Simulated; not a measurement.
Question: KNbO3 (cubic perovskite, space group No. 221) is relaxed with DFT-PBE with PAW potentials. What lattice parameters of the conventional cell result?

Answer: a = 4.026 Å.

Question: Is it a metal or does it have a gap at this level?

Answer: A gap of 1.53 eV, indirect.

Measured, for comparison: a (Å) 4.020 [high temperature; as given in Yubo Zhang, Jianwei Sun, John P. Perdew et al., Physical review. B. (2017), arXiv:1702.04817] against 4.026. The calculation is for a static lattice.

Space group Pm-3m (cubic perovskite). This is a known high-temperature phase of the composition, computed here at zero pressure and temperature. The PBE relaxation kept the symmetry of its start. At this level the phase is dynamically unstable (imaginary phonons). No spin polarisation was allowed. Scalar-relativistic: spin–orbit coupling is off unless named, which matters more the heavier the elements.

Potentials: the later of the program's two PAW sets.
